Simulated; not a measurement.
**AlH₄ (doublet): wB97M-V, B2PLYP, RPA-PBE over vertical spin and charge gaps and displaced geometries, 6-31G**

Aim: run AlH₄ (doublet) with these functionals over vertical spin and charge gaps and displaced geometries, and hold them against the top wave-function level at the same points.

Computed with an electronic-structure code, Gaussian basis. Level: 6-31G, all electrons in the functionals, frozen cores in the correlation of double hybrids and RPA.

The runs, in order: wB97M-V, B2PLYP, RPA-PBE, at charge 0, doublet; charge 0, quartet; charge 1, singlet; charge 1, triplet; displaced geometry v1; displaced geometry v2.

30 further runs of the same task are left out: 12 for a known fault of the program, 6 that didn't finish, 12 set aside as unsound or not needed.

**1. What is computed**

The geometry is a PBE0/def2-TZVP stationary point (not a proven minimum).

5 atoms, charge 0, spin multiplicity 2.

Atoms are counted from 1 here; the program's logs count them from 0.

Bond lengths: Al1–H4 1.595 Å, Al1–H5 1.595 Å, H2–H3 0.766 Å. Angles: H4–Al1–H5 120.0°.

No dispersion term is added; wB97M-V holds VV10 nonlocal correlation.

The geometry shown and the zero of energy belong to the point charge 0, doublet. The yardstick, FCI, and other wave-function levels (R restricted, U unrestricted, valence and pair active spaces) come from earlier runs.

**2. wB97M-V, charge 0, doublet**

Input file in.yaml:

```yaml
crystal:
  periodic: [false, false, false]
  atoms:
    - {symbol: Al, position_ang: [-0.059867, 0.000147, -0.132768]}
    - {symbol: H, position_ang: [0.448722, 0.001802, 1.985772]}
    - {symbol: H, position_ang: [-0.317066, -0.008906, 1.956389]}
    - {symbol: H, position_ang: [0.733301, 1.383310, -0.188797]}
    - {symbol: H, position_ang: [0.737612, -1.380129, -0.199290]}
basis:
  gaussian: {orbitals: 6-31G}
magnetization: {spin_polarized: true, initial_magnetization: 1}
hamiltonian: {xc: {name: wB97M-V}}
output: {forces: true, orbitals: {seedname: orbitals}}
```

The run is started by

```sh
> dft run in.yaml --threads 1 --pin off --events-out ev --progress --plain --max-ram 2393MiB
```

Standard output, shortened:

```text
Functional definition: wB97M-V
  name "wB97M-V"
  cite "Mardirossian & Head-Gordon, J. Chem. Phys. 144, 214110 (2016) doi:10.1063/1.4952647"
  cite "Becke, J. Chem. Phys. 107, 8554 (1997) doi:10.1063/1.475007"
  cite "Vydrov & Van Voorhis, J. Chem. Phys. 133, 244103 (2010) doi:10.1063/1.3521275"
  # Of w^i u^j: cxij and so on, Table III.
[...]
  gx(w, u) = 1 - cx + cx01*u + cx10*w
  gss(w, u) = css00 + css04*u^4 + css10*w + css20*w^2 + css43*w^4*u^3
  gos(w, u) = cos00 + cos10*w + (cos20 + cos21*u)*w^2 + (cos60 + cos61*u)*w^6
[...]
      + integral(e_c_pw_mod_opposite_spin*gos(b97_w_opposite, b97_u_opposite)) + vv10(b, c)
266 factors; integrals over basis functions are off by at most 1.1e-3 eV
121 factors; integrals over basis functions are off by at most 6.9e-6 eV
[...]
mean field -6657.36426702 eV, -244.6536242895 hartree, gradient 4.7e-5 eV, S^2 0.750331; 0 other end points of the search recorded, 0 dependent functions left out
[...]
reference -6657.36431048 eV, -244.6536258865 hartree; 9, 8 occupied and 12, 13 virtual orbitals, 266 factors
Total energy: -6657.36431048 eV, -244.6536258865 hartree
Atom 0 at    -0.059867     0.000147    -0.132768 Å, force    -0.251853     0.000462    -0.405859 eV/Å
Atom 1 at     0.448722     0.001802     1.985772 Å, force    -0.263643    -0.005607     0.213517 eV/Å
Atom 2 at    -0.317066    -0.008906     1.956389 Å, force     0.317635     0.004393     0.160213 eV/Å
Atom 3 at     0.733301     1.383310    -0.188797 Å, force     0.098569     0.149673     0.016018 eV/Å
Atom 4 at     0.737612    -1.380129    -0.199290 Å, force     0.099293    -0.148920     0.016112 eV/Å
Dipole moment:    -0.092649    -0.000651     0.217513 e Å
```

It took 2.5 s on 1 thread of Intel Xeon Platinum 8488C, shared host.

From the report: ⟨S²⟩ of the determinant 0.750 (pure doublet: 0.75).

**3. wB97M-V, charge 0, quartet**

in.yaml: that of step 2 with these lines changed.

```diff
@@ -10,3 +10,3 @@
   gaussian: {orbitals: 6-31G}
-magnetization: {spin_polarized: true, initial_magnetization: 1}
+magnetization: {spin_polarized: true, initial_magnetization: 3}
 hamiltonian: {xc: {name: wB97M-V}}
```

Same command.

Standard output, shortened:

```text
Functional definition: wB97M-V
  name "wB97M-V"
  cite "Mardirossian & Head-Gordon, J. Chem. Phys. 144, 214110 (2016) doi:10.1063/1.4952647"
  cite "Becke, J. Chem. Phys. 107, 8554 (1997) doi:10.1063/1.475007"
  cite "Vydrov & Van Voorhis, J. Chem. Phys. 133, 244103 (2010) doi:10.1063/1.3521275"
  # Of w^i u^j: cxij and so on, Table III.
[...]
  gx(w, u) = 1 - cx + cx01*u + cx10*w
  gss(w, u) = css00 + css04*u^4 + css10*w + css20*w^2 + css43*w^4*u^3
  gos(w, u) = cos00 + cos10*w + (cos20 + cos21*u)*w^2 + (cos60 + cos61*u)*w^6
[...]
      + integral(e_c_pw_mod_opposite_spin*gos(b97_w_opposite, b97_u_opposite)) + vv10(b, c)
266 factors; integrals over basis functions are off by at most 1.1e-3 eV
121 factors; integrals over basis functions are off by at most 6.9e-6 eV
[...]
mean field -6651.28130817 eV, -244.4300796750 hartree, gradient 7.4e-5 eV, S^2 3.761880; 0 other end points of the search recorded, 0 dependent functions left out
[...]
reference -6651.28135235 eV, -244.4300812984 hartree; 10, 7 occupied and 11, 14 virtual orbitals, 266 factors
Total energy: -6651.28135235 eV, -244.4300812984 hartree
Atom 0 at    -0.059867     0.000147    -0.132768 Å, force    -3.496725    -0.004907    -2.742192 eV/Å
Atom 1 at     0.448722     0.001802     1.985772 Å, force    -0.306210    -0.012281     1.492121 eV/Å
Atom 2 at    -0.317066    -0.008906     1.956389 Å, force     0.920575     0.013558     0.622493 eV/Å
Atom 3 at     0.733301     1.383310    -0.188797 Å, force     1.438935     0.939331     0.318921 eV/Å
Atom 4 at     0.737612    -1.380129    -0.199290 Å, force     1.443424    -0.935700     0.308657 eV/Å
Dipole moment:     0.279229    -0.001041     0.521580 e Å
```

Run time: 3 s. Hardware: 1 thread of Intel Xeon Platinum 8488C, shared host.

From the report: ⟨S²⟩ of the determinant 3.762 (pure quartet: 3.75).

From charge 0, doublet: +6.083 eV.

**4. wB97M-V, charge 1, singlet**

in.yaml: that of step 3 with these lines changed.

```diff
@@ -10,4 +10,4 @@
   gaussian: {orbitals: 6-31G}
-magnetization: {spin_polarized: true, initial_magnetization: 3}
+total_charge: 1
 hamiltonian: {xc: {name: wB97M-V}}
-output: {forces: true, orbitals: {seedname: orbitals}}
+output: {orbitals: {seedname: orbitals}}
```

The command is unchanged.

Standard output, shortened:

```text
Functional definition: wB97M-V
  name "wB97M-V"
  cite "Mardirossian & Head-Gordon, J. Chem. Phys. 144, 214110 (2016) doi:10.1063/1.4952647"
  cite "Becke, J. Chem. Phys. 107, 8554 (1997) doi:10.1063/1.475007"
  cite "Vydrov & Van Voorhis, J. Chem. Phys. 133, 244103 (2010) doi:10.1063/1.3521275"
  # Of w^i u^j: cxij and so on, Table III.
[...]
  gx(w, u) = 1 - cx + cx01*u + cx10*w
  gss(w, u) = css00 + css04*u^4 + css10*w + css20*w^2 + css43*w^4*u^3
  gos(w, u) = cos00 + cos10*w + (cos20 + cos21*u)*w^2 + (cos60 + cos61*u)*w^6
[...]
      + integral(e_c_pw_mod_opposite_spin*gos(b97_w_opposite, b97_u_opposite)) + vv10(b, c)
266 factors; integrals over basis functions are off by at most 1.1e-3 eV
121 factors; integrals over basis functions are off by at most 6.9e-6 eV
[...]
mean field -6649.79382725 eV, -244.3754157595 hartree, gradient 5.6e-5 eV, S^2 0.000000; 0 other end points of the search recorded, 0 dependent functions left out
reference -6649.79386630 eV, -244.3754171944 hartree; 8, 8 occupied and 13, 13 virtual orbitals, 266 factors
Total energy: -6649.79386630 eV, -244.3754171944 hartree
```

Run time: 1.1 s. Hardware: 1 thread of Intel Xeon Platinum 8488C, shared host.

From charge 0, doublet: +7.570 eV.

**5. wB97M-V, charge 1, triplet**

in.yaml: that of step 4 with these lines changed.

```diff
@@ -11,2 +11,3 @@
 total_charge: 1
+magnetization: {spin_polarized: true, initial_magnetization: 2}
 hamiltonian: {xc: {name: wB97M-V}}
```

Same command.

Standard output, shortened:

```text
Functional definition: wB97M-V
  name "wB97M-V"
  cite "Mardirossian & Head-Gordon, J. Chem. Phys. 144, 214110 (2016) doi:10.1063/1.4952647"
  cite "Becke, J. Chem. Phys. 107, 8554 (1997) doi:10.1063/1.475007"
  cite "Vydrov & Van Voorhis, J. Chem. Phys. 133, 244103 (2010) doi:10.1063/1.3521275"
  # Of w^i u^j: cxij and so on, Table III.
[...]
  gx(w, u) = 1 - cx + cx01*u + cx10*w
  gss(w, u) = css00 + css04*u^4 + css10*w + css20*w^2 + css43*w^4*u^3
  gos(w, u) = cos00 + cos10*w + (cos20 + cos21*u)*w^2 + (cos60 + cos61*u)*w^6
[...]
      + integral(e_c_pw_mod_opposite_spin*gos(b97_w_opposite, b97_u_opposite)) + vv10(b, c)
266 factors; integrals over basis functions are off by at most 1.1e-3 eV
121 factors; integrals over basis functions are off by at most 6.9e-6 eV
[...]
mean field -6646.37099309 eV, -244.2496289241 hartree, gradient 1.4e-5 eV, S^2 2.016537; 0 other end points of the search recorded, 0 dependent functions left out
reference -6646.37103354 eV, -244.2496304104 hartree; 9, 7 occupied and 12, 14 virtual orbitals, 266 factors
Total energy: -6646.37103354 eV, -244.2496304104 hartree
```

Run time: 1.8 s. Hardware: 1 thread of Intel Xeon Platinum 8488C, shared host.

From the report: ⟨S²⟩ of the determinant 2.017 (pure triplet: 2.00).

From charge 0, doublet: +10.993 eV.

**6. wB97M-V, displaced geometry v1**

Input file in.yaml:

```yaml
crystal:
  periodic: [false, false, false]
  atoms:
    - {symbol: Al, position_ang: [-0.056377, 0.000020, -0.127427]}
    - {symbol: H, position_ang: [0.451379, -0.014468, 1.979960]}
    - {symbol: H, position_ang: [-0.266445, 0.034134, 1.907963]}
    - {symbol: H, position_ang: [0.681145, 1.363536, -0.207420]}
    - {symbol: H, position_ang: [0.643072, -1.383724, -0.269403]}
basis:
  gaussian: {orbitals: 6-31G}
magnetization: {spin_polarized: true, initial_magnetization: 1}
hamiltonian: {xc: {name: wB97M-V}}
output: {orbitals: {seedname: orbitals}}
```

The command is unchanged.

Standard output, shortened:

```text
Functional definition: wB97M-V
  name "wB97M-V"
  cite "Mardirossian & Head-Gordon, J. Chem. Phys. 144, 214110 (2016) doi:10.1063/1.4952647"
  cite "Becke, J. Chem. Phys. 107, 8554 (1997) doi:10.1063/1.475007"
  cite "Vydrov & Van Voorhis, J. Chem. Phys. 133, 244103 (2010) doi:10.1063/1.3521275"
  # Of w^i u^j: cxij and so on, Table III.
[...]
  gx(w, u) = 1 - cx + cx01*u + cx10*w
  gss(w, u) = css00 + css04*u^4 + css10*w + css20*w^2 + css43*w^4*u^3
  gos(w, u) = cos00 + cos10*w + (cos20 + cos21*u)*w^2 + (cos60 + cos61*u)*w^6
[...]
      + integral(e_c_pw_mod_opposite_spin*gos(b97_w_opposite, b97_u_opposite)) + vv10(b, c)
266 factors; integrals over basis functions are off by at most 1.2e-3 eV
121 factors; integrals over basis functions are off by at most 6.9e-6 eV
[...]
mean field -6657.28484373 eV, -244.6507055374 hartree, gradient 4.2e-5 eV, S^2 0.750269; 0 other end points of the search recorded, 0 dependent functions left out
reference -6657.28488728 eV, -244.6507071378 hartree; 9, 8 occupied and 12, 13 virtual orbitals, 266 factors
Total energy: -6657.28488728 eV, -244.6507071378 hartree
```

Run time: 2.2 s. Hardware: 1 thread of Intel Xeon Platinum 8488C, shared host.

From the report: ⟨S²⟩ of the determinant 0.750 (pure doublet: 0.75).

From charge 0, doublet: +0.079 eV.

**7. wB97M-V, displaced geometry v2**

Input file in.yaml:

```yaml
crystal:
  periodic: [false, false, false]
  atoms:
    - {symbol: Al, position_ang: [-0.047956, 0.006434, -0.131318]}
    - {symbol: H, position_ang: [0.295759, 0.016463, 1.998816]}
    - {symbol: H, position_ang: [-0.393409, -0.026669, 1.961252]}
    - {symbol: H, position_ang: [0.740067, 1.310277, -0.165719]}
    - {symbol: H, position_ang: [0.641319, -1.472295, -0.279096]}
basis:
  gaussian: {orbitals: 6-31G}
magnetization: {spin_polarized: true, initial_magnetization: 1}
hamiltonian: {xc: {name: wB97M-V}}
output: {orbitals: {seedname: orbitals}}
```

The command is unchanged.

Standard output, shortened:

```text
Functional definition: wB97M-V
  name "wB97M-V"
  cite "Mardirossian & Head-Gordon, J. Chem. Phys. 144, 214110 (2016) doi:10.1063/1.4952647"
  cite "Becke, J. Chem. Phys. 107, 8554 (1997) doi:10.1063/1.475007"
  cite "Vydrov & Van Voorhis, J. Chem. Phys. 133, 244103 (2010) doi:10.1063/1.3521275"
  # Of w^i u^j: cxij and so on, Table III.
[...]
  gx(w, u) = 1 - cx + cx01*u + cx10*w
  gss(w, u) = css00 + css04*u^4 + css10*w + css20*w^2 + css43*w^4*u^3
  gos(w, u) = cos00 + cos10*w + (cos20 + cos21*u)*w^2 + (cos60 + cos61*u)*w^6
[...]
      + integral(e_c_pw_mod_opposite_spin*gos(b97_w_opposite, b97_u_opposite)) + vv10(b, c)
266 factors; integrals over basis functions are off by at most 1.2e-3 eV
121 factors; integrals over basis functions are off by at most 7.8e-6 eV
[...]
mean field -6657.21491902 eV, -244.6481358517 hartree, gradient 6.2e-5 eV, S^2 0.750267; 0 other end points of the search recorded, 0 dependent functions left out
reference -6657.21496279 eV, -244.6481374600 hartree; 9, 8 occupied and 12, 13 virtual orbitals, 266 factors
Total energy: -6657.21496279 eV, -244.6481374600 hartree
```

Wall time 2.3 s (1 thread of Intel Xeon Platinum 8488C, shared host).

From the report: ⟨S²⟩ of the determinant 0.750 (pure doublet: 0.75).

From charge 0, doublet: +0.149 eV.

**8. B2PLYP, charge 0, doublet**

Input file in.yaml:

```yaml
crystal:
  periodic: [false, false, false]
  atoms:
    - {symbol: Al, position_ang: [-0.059867, 0.000147, -0.132768]}
    - {symbol: H, position_ang: [0.448722, 0.001802, 1.985772]}
    - {symbol: H, position_ang: [-0.317066, -0.008906, 1.956389]}
    - {symbol: H, position_ang: [0.733301, 1.383310, -0.188797]}
    - {symbol: H, position_ang: [0.737612, -1.380129, -0.199290]}
basis:
  gaussian: {orbitals: 6-31G}
magnetization: {spin_polarized: true, initial_magnetization: 1}
hamiltonian: {xc: {name: B2PLYP}}
correlation: {electrons: outside_noble_gas}
```

Same command.

Standard output, shortened:

```text
Functional definition: B2PLYP
  name "B2PLYP"
  cite "Grimme, J. Chem. Phys. 124, 034108 (2006) doi:10.1063/1.2148954"
  cite "Becke, Phys. Rev. A 38, 3098 (1988) doi:10.1103/PhysRevA.38.3098"
  cite "Lee, Yang & Parr, Phys. Rev. B 37, 785 (1988) doi:10.1103/PhysRevB.37.785"
[...]
266 factors; integrals over basis functions are off by at most 1.1e-3 eV
[...]
mean field -6653.99594541 eV, -244.5298407533 hartree, gradient 5.2e-6 eV, S^2 0.750745; 0 other end points of the search recorded, 0 dependent functions left out
5 core orbitals not correlated: weight in the atoms' cores, before any rotation towards them, 1.000 or more for the frozen orbitals, at most 0.000 for the correlated occupied ones
reference -6653.99608618 eV, -244.5298459266 hartree; 4, 3 occupied and 12, 13 virtual orbitals, 266 factors
second order -1.71541249 eV of doubles, -0.00000000 eV of singles
Total energy: -6654.45924755 eV, -244.5468667931 hartree
```

Wall time 0.48 s (1 thread of Intel Xeon Platinum 8488C, shared host).

From the report: ⟨S²⟩ of the determinant 0.751 (pure doublet: 0.75).

**9. B2PLYP, charge 0, quartet**

in.yaml: that of step 8 with these lines changed.

```diff
@@ -10,3 +10,3 @@
   gaussian: {orbitals: 6-31G}
-magnetization: {spin_polarized: true, initial_magnetization: 1}
+magnetization: {spin_polarized: true, initial_magnetization: 3}
 hamiltonian: {xc: {name: B2PLYP}}
```

Launched as before.

Standard output, shortened:

```text
Functional definition: B2PLYP
  name "B2PLYP"
  cite "Grimme, J. Chem. Phys. 124, 034108 (2006) doi:10.1063/1.2148954"
  cite "Becke, Phys. Rev. A 38, 3098 (1988) doi:10.1103/PhysRevA.38.3098"
  cite "Lee, Yang & Parr, Phys. Rev. B 37, 785 (1988) doi:10.1103/PhysRevB.37.785"
[...]
266 factors; integrals over basis functions are off by at most 1.1e-3 eV
[...]
mean field -6648.15478990 eV, -244.3151822478 hartree, gradient 6.4e-6 eV, S^2 3.772834; 0 other end points of the search recorded, 0 dependent functions left out
5 core orbitals not correlated: weight in the atoms' cores, before any rotation towards them, 1.000 or more for the frozen orbitals, at most 0.000 for the correlated occupied ones
reference -6648.15493382 eV, -244.3151875367 hartree; 5, 2 occupied and 11, 14 virtual orbitals, 266 factors
second order -1.56057609 eV of doubles, -0.00000000 eV of singles
Total energy: -6648.57628937 eV, -244.3306720674 hartree
```

Run time: 0.54 s. Hardware: 1 thread of Intel Xeon Platinum 8488C, shared host.

From the report: ⟨S²⟩ of the determinant 3.773 (pure quartet: 3.75).

From charge 0, doublet: +5.883 eV.

**10. B2PLYP, charge 1, singlet**

in.yaml: that of step 9 with these lines changed.

```diff
@@ -10,3 +10,3 @@
   gaussian: {orbitals: 6-31G}
-magnetization: {spin_polarized: true, initial_magnetization: 3}
+total_charge: 1
 hamiltonian: {xc: {name: B2PLYP}}
```

The command is unchanged.

Standard output, shortened:

```text
Functional definition: B2PLYP
  name "B2PLYP"
  cite "Grimme, J. Chem. Phys. 124, 034108 (2006) doi:10.1063/1.2148954"
  cite "Becke, Phys. Rev. A 38, 3098 (1988) doi:10.1103/PhysRevA.38.3098"
  cite "Lee, Yang & Parr, Phys. Rev. B 37, 785 (1988) doi:10.1103/PhysRevB.37.785"
[...]
266 factors; integrals over basis functions are off by at most 1.1e-3 eV
[...]
mean field -6646.37872824 eV, -244.2499131854 hartree, gradient 8.0e-6 eV, S^2 0.000000; 0 other end points of the search recorded, 0 dependent functions left out
5 core orbitals not correlated: weight in the atoms' cores, before any rotation towards them, 1.000 or more for the frozen orbitals, at most 0.000 for the correlated occupied ones
reference -6646.37885092 eV, -244.2499176938 hartree; 3, 3 occupied and 13, 13 virtual orbitals, 266 factors
second order -1.82634175 eV of doubles, -0.00000000 eV of singles
Total energy: -6646.87196319 eV, -244.2680392356 hartree
```

It took 0.36 s on 1 thread of Intel Xeon Platinum 8488C, shared host.

From charge 0, doublet: +7.587 eV.

**11. B2PLYP, charge 1, triplet**

in.yaml: that of step 10 with these lines changed.

```diff
@@ -11,2 +11,3 @@
 total_charge: 1
+magnetization: {spin_polarized: true, initial_magnetization: 2}
 hamiltonian: {xc: {name: B2PLYP}}
```

Launched as before.

Standard output, shortened:

```text
Functional definition: B2PLYP
  name "B2PLYP"
  cite "Grimme, J. Chem. Phys. 124, 034108 (2006) doi:10.1063/1.2148954"
  cite "Becke, Phys. Rev. A 38, 3098 (1988) doi:10.1103/PhysRevA.38.3098"
  cite "Lee, Yang & Parr, Phys. Rev. B 37, 785 (1988) doi:10.1103/PhysRevB.37.785"
[...]
266 factors; integrals over basis functions are off by at most 1.1e-3 eV
[...]
mean field -6643.31452410 eV, -244.1373057604 hartree, gradient 8.4e-6 eV, S^2 2.032709; 0 other end points of the search recorded, 0 dependent functions left out
5 core orbitals not correlated: weight in the atoms' cores, before any rotation towards them, 1.000 or more for the frozen orbitals, at most 0.000 for the correlated occupied ones
reference -6643.31465106 eV, -244.1373104259 hartree; 4, 2 occupied and 12, 14 virtual orbitals, 266 factors
second order -1.48229428 eV of doubles, -0.00000000 eV of singles
Total energy: -6643.71487051 eV, -244.1520182196 hartree
```

Run time: 0.54 s. Hardware: 1 thread of Intel Xeon Platinum 8488C, shared host.

From the report: ⟨S²⟩ of the determinant 2.033 (pure triplet: 2.00).

From charge 0, doublet: +10.744 eV.

**12. B2PLYP, displaced geometry v1**

Input file in.yaml:

```yaml
crystal:
  periodic: [false, false, false]
  atoms:
    - {symbol: Al, position_ang: [-0.056377, 0.000020, -0.127427]}
    - {symbol: H, position_ang: [0.451379, -0.014468, 1.979960]}
    - {symbol: H, position_ang: [-0.266445, 0.034134, 1.907963]}
    - {symbol: H, position_ang: [0.681145, 1.363536, -0.207420]}
    - {symbol: H, position_ang: [0.643072, -1.383724, -0.269403]}
basis:
  gaussian: {orbitals: 6-31G}
magnetization: {spin_polarized: true, initial_magnetization: 1}
hamiltonian: {xc: {name: B2PLYP}}
correlation: {electrons: outside_noble_gas}
```

Launched as before.

Standard output, shortened:

```text
Functional definition: B2PLYP
  name "B2PLYP"
  cite "Grimme, J. Chem. Phys. 124, 034108 (2006) doi:10.1063/1.2148954"
  cite "Becke, Phys. Rev. A 38, 3098 (1988) doi:10.1103/PhysRevA.38.3098"
  cite "Lee, Yang & Parr, Phys. Rev. B 37, 785 (1988) doi:10.1103/PhysRevB.37.785"
[...]
266 factors; integrals over basis functions are off by at most 1.2e-3 eV
[...]
mean field -6653.92851997 eV, -244.5273629142 hartree, gradient 4.8e-6 eV, S^2 0.750646; 0 other end points of the search recorded, 0 dependent functions left out
5 core orbitals not correlated: weight in the atoms' cores, before any rotation towards them, 1.000 or more for the frozen orbitals, at most 0.000 for the correlated occupied ones
reference -6653.92866064 eV, -244.5273680836 hartree; 4, 3 occupied and 12, 13 virtual orbitals, 266 factors
second order -1.68093248 eV of doubles, -0.00000000 eV of singles
Total energy: -6654.38251241 eV, -244.5440468285 hartree
```

It took 0.48 s on 1 thread of Intel Xeon Platinum 8488C, shared host.

From the report: ⟨S²⟩ of the determinant 0.751 (pure doublet: 0.75).

From charge 0, doublet: +0.077 eV.

**13. B2PLYP, displaced geometry v2**

Input file in.yaml:

```yaml
crystal:
  periodic: [false, false, false]
  atoms:
    - {symbol: Al, position_ang: [-0.047956, 0.006434, -0.131318]}
    - {symbol: H, position_ang: [0.295759, 0.016463, 1.998816]}
    - {symbol: H, position_ang: [-0.393409, -0.026669, 1.961252]}
    - {symbol: H, position_ang: [0.740067, 1.310277, -0.165719]}
    - {symbol: H, position_ang: [0.641319, -1.472295, -0.279096]}
basis:
  gaussian: {orbitals: 6-31G}
magnetization: {spin_polarized: true, initial_magnetization: 1}
hamiltonian: {xc: {name: B2PLYP}}
correlation: {electrons: outside_noble_gas}
```

Launched as before.

Standard output, shortened:

```text
Functional definition: B2PLYP
  name "B2PLYP"
  cite "Grimme, J. Chem. Phys. 124, 034108 (2006) doi:10.1063/1.2148954"
  cite "Becke, Phys. Rev. A 38, 3098 (1988) doi:10.1103/PhysRevA.38.3098"
  cite "Lee, Yang & Parr, Phys. Rev. B 37, 785 (1988) doi:10.1103/PhysRevB.37.785"
[...]
266 factors; integrals over basis functions are off by at most 1.2e-3 eV
[...]
mean field -6653.87438432 eV, -244.5253734656 hartree, gradient 7.8e-6 eV, S^2 0.750624; 0 other end points of the search recorded, 0 dependent functions left out
5 core orbitals not correlated: weight in the atoms' cores, before any rotation towards them, 1.000 or more for the frozen orbitals, at most 0.000 for the correlated occupied ones
reference -6653.87452538 eV, -244.5253786496 hartree; 4, 3 occupied and 12, 13 virtual orbitals, 266 factors
second order -1.67162723 eV of doubles, -0.00000000 eV of singles
Total energy: -6654.32586473 eV, -244.5419650648 hartree
```

It took 0.51 s on 1 thread of Intel Xeon Platinum 8488C, shared host.

From the report: ⟨S²⟩ of the determinant 0.751 (pure doublet: 0.75).

From charge 0, doublet: +0.133 eV.

[end of part 1 of 2]
